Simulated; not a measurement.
**Question.** C (diamond, space group No. 227) is relaxed with LDA in a plane-wave PAW code. What lattice parameters of the conventional cell result?

**Answer.** a = 3.531 Å.

**Question.** Is it a metal or does it have a gap at this level?

**Answer.** A gap of 4.17 eV, indirect.

Measured, for comparison: gap (eV) 5.48 [0 K or low temperature; as given in arXiv:1206.3780] against 4.17; a (Å) 3.553 [static lattice; 0 K; as given in Daniel Mejia-Rodriguez, S. B. Trickey, Physical review. B. (2018), arXiv:1807.09216] against 3.531. The calculation is for a static lattice.

Space group Fd-3m (diamond). The LDA relaxation kept the symmetry of its start.

Potentials: the earlier of the program's two PAW sets. The files were generated under PBE; for other functionals the program regenerates the frozen cores, and for LDA and PBEsol the local potential too.
